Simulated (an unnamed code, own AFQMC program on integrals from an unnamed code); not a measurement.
# CH₂N (doublet): AFQMC on the coupled-cluster ladder at distance N1–C2 = 1.466 Å, cc-pVDZ, part 2 of 2

unnamed code, Gaussian basis, and an in-house AFQMC program on its integrals; all values are calculated; cc-pVDZ, frozen cores. Earlier steps stand in the parts before.

### 9 CCSDT(Q) on UHF

Input file in.yaml:

```yaml
crystal:
  periodic: [false, false, false]
  atoms:
    - {symbol: N, position_ang: [0.000000, -0.205427, 0.654562]}
    - {symbol: C, position_ang: [0.000000, 0.233538, -0.744176]}
    - {symbol: H, position_ang: [0.000000, 0.501855, 1.389240]}
    - {symbol: H, position_ang: [0.000000, -0.430022, -1.617601]}
basis:
  gaussian: {orbitals: cc-pVDZ}
magnetization: {spin_polarized: true, initial_magnetization: 1}
correlation: {method: ccsdt_q, electrons: outside_noble_gas}
```

On the command line:

```sh
> dft run in.yaml --threads 1 --pin off --events-out ev --progress --plain --max-ram 1382MiB
```

Log (excerpt; [...] marks lines left out):

```text
Functional definition: HF
  name "HF"
  cite "Fock, Z. Phys. 61, 126 (1930) doi:10.1007/BF01340294"
  parent pbe
[...]
703 factors; integrals over basis functions are off by at most 1.4e-7 eV
[...]
mean field -2540.71795435 eV, -93.3696626618 hartree, gradient 2.1e-6 eV, S^2 1.387496; 10 other end points of the search recorded, 0 dependent functions left out
determinant -2540.71795435 eV, -93.3696626618 hartree, with singles and doubles -2548.61039925 eV, -93.6597046624 hartree
determinant -2540.17179028 eV, -93.3495915027 hartree, with singles and doubles -2548.55966815 eV, -93.6578403288 hartree
determinant -2538.55577021 eV, -93.2902038603 hartree, with singles and doubles -2546.13497449 eV, -93.5687344801 hartree
determinant -2538.03686073 eV, -93.2711342888 hartree, with singles and doubles -2545.12740415 eV, -93.5317069530 hartree
[...]
determinant -2540.71795435 eV, -93.3696626618 hartree, with singles and doubles -2548.64455664 eV, -93.6609599233 hartree
determinant -2540.17179028 eV, -93.3495915027 hartree, with singles and doubles -2548.60567969 eV, -93.6595312216 hartree
determinant -2539.97844818 eV, -93.3424863114 hartree, with singles and doubles -2548.64028578 eV, -93.6608029721 hartree
determinant -2539.97844818 eV, -93.3424863114 hartree, with singles and doubles -2548.64160568 eV, -93.6608514772 hartree
2 core orbitals not correlated: weight in the atoms' cores, before any rotation towards them, 1.000 or more for the frozen orbitals, at most 0.000 for the correlated occupied ones
reference -2540.71795435 eV, -93.3696626618 hartree; 6, 5 occupied and 30, 31 virtual orbitals, 703 factors
second order -6.48065129 eV of doubles, -0.00000000 eV of singles
cycle   1  -6.97595855 eV  change   -5.0e-1 eV  update   1.1e-1
[...]
cycle  25  -8.38125167 eV  change    9.6e-7 eV  update   3.6e-7
perturbative correction -0.05579247 eV, -0.0020503355 hartree
Total energy: -2549.15499849 eV, -93.6797183152 hartree
```

Run time: 13 s. Hardware: 1 thread of AMD EPYC 9R45 (Zen 5), shared host; peak memory 0.35 GiB.

From the report: ⟨S²⟩ of the determinant 1.387 (pure doublet: 0.75); correlation -8.4370 eV; T1 0.105; largest double amplitude 0.25. The determinant of CCSDT(Q) (⟨S²⟩ 1.39) is far from a pure spin state, so its energy mixes those of several spin states; high orders of coupled cluster remove much of that, low ones don't.

### 10 Phaseless AFQMC, CISD trial on UHF

It reads the integrals that the CCSD(T) run on this determinant wrote.

On the command line:

```sh
> afqmc ham --method phaseless --trial cisd --walkers 60 --populations 1 --least-time 40 --time-step 0.005 --steps-per-block 50 --equilibration-blocks 28 --max-blocks 300 --target-error 0.0004 --factor-cut 1e-05 --start spin_pure --seed 8710 --release-times 0.24,0.51,0.99,1.62,2.4 --release-step 0.03 --release-every 4 --taylor-order 6
```

Log:

```text
orbitals 36  electrons 6 5  factors 278 of 359
reference energy -93.36966172 Eh
CCSD correlation -0.29129728 Eh in 16 cycles, weight of the determinant in the CISD state 0.7068
energy of the start -93.610771 Eh
 block  time / (1/Eh)  mean weight  energy / Eh
     1     0.250  1.0021  -93.637846
     2     0.500  0.9993  -93.646987
     3     0.750  1.0028  -93.662346
     4     1.000  0.9992  -93.671414
     5     1.250  0.9996  -93.682558
     6     1.500  1.0004  -93.671010
     7     1.750  1.0037  -93.679295
     8     2.000  1.0012  -93.666657
     9     2.250  0.9988  -93.676908
    10     2.500  1.0029  -93.672913
    17     4.250  1.0010  -93.664765
    25     6.250  0.9964  -93.692168
    33     8.250  0.9974  -93.682926
    41    10.250  0.9993  -93.693232
    49    12.250  1.0020  -93.680047
    57    14.250  1.0019  -93.679329
    65    16.250  1.0005  -93.668029
    73    18.250  1.0007  -93.660946
    81    20.250  1.0002  -93.666203
    89    22.250  1.0000  -93.680634
    97    24.250  0.9979  -93.668399
   105    26.250  0.9988  -93.678839
   113    28.250  0.9991  -93.675747
   121    30.250  1.0022  -93.677912
   129    32.250  1.0004  -93.684124
   137    34.250  1.0022  -93.680972
   145    36.250  0.9997  -93.675445
   153    38.250  1.0016  -93.673066
   161    40.250  0.9983  -93.668781
   169    42.250  0.9992  -93.782683
   177    44.250  1.0038  -93.682721
   185    46.250  1.0016  -93.663400
   193    48.250  0.9986  -93.677815
   201    50.250  0.9993  -93.674633
   209    52.250  1.0026  -93.691025
   217    54.250  1.0033  -93.697179
   225    56.250  0.9976  -93.687925
   233    58.250  1.0005  -93.677631
   241    60.250  1.0010  -93.671350
   249    62.250  0.9995  -93.716030
   257    64.250  1.0000  -93.701449
   265    66.250  1.0005  -93.691957
   273    68.250  1.0002  -93.679594
   281    70.250  0.9988  -93.695984
   289    72.250  0.9967  -93.672849
   297    74.250  0.9986  -93.667628
   305    76.250  0.9987  -93.655182
   313    78.250  0.9990  -93.687202
   321    80.250  0.9955  -93.672557
blocks merged  error / Eh  count
     1  0.000779  300
     2  0.000884  150
     4  0.000998  75
     8  0.001207  37
    16  0.001558  18
    32  0.001194  9
released: time / (1/Eh)  energy / Eh  error  mean overlap
  0.24  -93.678926  0.001161  0.9938
  0.51  -93.678056  0.001132  1.0076
  0.99  -93.679276  0.001259  1.0107
  1.62  -93.680627  0.001816  1.0027
  2.40  -93.679542  0.002770  0.9932
energy -93.677751 +/- 0.001558 Eh
```

Energy -2549.1015 ± 0.0424 eV. The run doesn't count as converged. Caveats: constraint bias not in the error; error not settled; error above the target.

### 11 Phaseless AFQMC, single-determinant trial on UHF

It reads the integrals that the CCSD(T) run on this determinant wrote.

On the command line:

```sh
> afqmc ham --method phaseless --trial hf --walkers 120 --populations 1 --least-time 40 --time-step 0.005 --steps-per-block 20 --equilibration-blocks 112 --max-blocks 600 --target-error 0.0012000000000000001 --factor-cut 1e-05 --start spin_pure --seed 8090 --taylor-order 6
```

Log:

```text
orbitals 36  electrons 6 5  factors 278 of 359
reference energy -93.36966172 Eh
CCSD correlation -0.29129728 Eh in 16 cycles, weight of the determinant in the CISD state 0.7068
energy of the start -93.385561 Eh
 block  time / (1/Eh)  mean weight  energy / Eh
     1     0.100  1.0011  -93.455547
     2     0.200  1.0026  -93.507506
     3     0.300  1.0034  -93.549047
     4     0.400  1.0030  -93.574768
     5     0.500  1.0016  -93.599178
     6     0.600  1.0003  -93.628796
     7     0.700  1.0024  -93.644057
     8     0.800  1.0002  -93.639903
     9     0.900  1.0001  -93.647300
    10     1.000  1.0012  -93.645781
    18     1.800  0.9999  -93.669597
    35     3.500  0.9989  -93.723190
    52     5.200  0.9996  -93.662637
    69     6.900  0.9976  -93.705288
    86     8.600  1.0015  -93.674617
   103    10.300  1.0007  -93.647256
   120    12.000  0.9984  -93.677718
   137    13.700  1.0011  -93.662352
   154    15.400  1.0010  -93.686121
   171    17.100  0.9997  -93.694694
   188    18.800  1.0002  -93.682627
   205    20.500  1.0009  -93.660216
   222    22.200  1.0001  -93.700722
   239    23.900  1.0004  -93.643990
   256    25.600  0.9995  -93.684881
   273    27.300  1.0023  -93.695185
   290    29.000  0.9990  -93.666964
   307    30.700  0.9978  -93.681980
   324    32.400  0.9966  -93.700078
   341    34.100  1.0006  -93.733887
   358    35.800  1.0007  -93.679069
   375    37.500  1.0020  -93.651688
   392    39.200  1.0000  -93.682489
   409    40.900  0.9985  -93.647929
   426    42.600  0.9998  -93.670788
   443    44.300  0.9985  -93.685488
   460    46.000  0.9991  -93.705338
   477    47.700  0.9987  -93.708375
   494    49.400  0.9985  -93.679663
   511    51.100  0.9978  -93.705807
   528    52.800  0.9989  -93.690405
   545    54.500  1.0010  -93.629411
   562    56.200  0.9984  -93.653335
   579    57.900  1.0000  -93.661806
   596    59.600  1.0005  -93.695040
   613    61.300  1.0007  -93.665144
   630    63.000  0.9973  -93.657319
   647    64.700  0.9988  -93.696121
   664    66.400  1.0010  -93.692778
   681    68.100  0.9984  -93.682846
   698    69.800  1.0020  -93.663918
blocks merged  error / Eh  count
     1  0.000996  600
     2  0.001295  300
     4  0.001652  150
     8  0.001951  75
    16  0.002208  37
    32  0.002231  18
    64  0.001685  9
energy -93.682992 +/- 0.002231 Eh
```

Energy -2549.2441 ± 0.0607 eV. Caveats: constraint bias not in the error; error above the target.

### 12 Free-projection AFQMC, CISD trial on UHF

It reads the integrals that the CCSD(T) run on this determinant wrote.

On the command line:

```sh
> afqmc ham --method free --trial cisd --walkers 60 --time-step 0.03 --max-blocks 80 --target-error 0.0004 --factor-cut 1e-05 --seed 3818 --times 0,0.21,0.42,0.81,1.2,1.8,2.4,3 --taylor-order 8
```

Log:

```text
orbitals 36  electrons 6 5  factors 278 of 359
reference energy -93.36966172 Eh
CCSD correlation -0.29129728 Eh in 16 cycles, weight of the determinant in the CISD state 0.7068
repeat  energy at the last time / Eh  error
    10  -93.670314  0.008890
    20  -93.676968  0.005355
    30  -93.677711  0.003811
    40  -93.678364  0.003292
    50  -93.678226  0.002730
    60  -93.677291  0.002365
    70  -93.677617  0.002226
    80  -93.677807  0.002036
time / (1/Eh)  energy / Eh  error  mean overlap
  0.00  -93.662273  0.000526  1.4193
  0.21  -93.669618  0.000606  1.4171
  0.42  -93.672961  0.000712  1.4308
  0.81  -93.676225  0.000912  1.4344
  1.20  -93.677124  0.001034  1.4232
  1.80  -93.678576  0.000993  1.4345
  2.40  -93.676774  0.001493  1.4662
  3.00  -93.677807  0.002036  1.4852
energy -93.677807 +/- 0.002036 Eh
```

Energy -2549.1030 ± 0.0554 eV. The run doesn't count as converged. Caveats: remainder of the start not in the error; start is not spin pure; error above the target.

### 13 AFQMC on the ladder

On the UHF determinant, counted from CCSDT(Q) (a yardstick, not exact):

| level | energy (eV) | from CCSDT(Q) (kcal/mol) | statistical error (kcal/mol) |
| --- | --- | --- | --- |
| HF | -2540.7179 | +194.56 |  |
| MP2 | -2547.1986 | +45.12 |  |
| CCSD | -2548.6445 | +11.77 |  |
| CCSD(T) | -2549.0011 | +3.55 |  |
| CCSDT(Q) | -2549.1550 | 0.00 |  |
| Phaseless AFQMC, single-determinant trial, step 0.005, 120 walkers | -2549.2441 | -2.05 | 1.40 |

The functionals' totals stand on their own zeros and serve differences with other points: PBE -2552.710 eV; r2SCAN -2554.305 eV; PBE0 -2552.585 eV; B3LYP -2555.774 eV; wB97M-V -2554.482 eV; B2PLYP -2553.000 eV.

### 14 Outcome

This closing draws on all 2 parts.

| quantity | value |
| --- | --- |
| CCSD(T) on UHF from CCSDT(Q) | +3.55 kcal/mol |
| Phaseless AFQMC, single-determinant trial on UHF from CCSDT(Q) | -2.05 ± 1.40 kcal/mol |

What this shows: Error bars are statistical and leave out the constraint, the time step and what remains of the start.
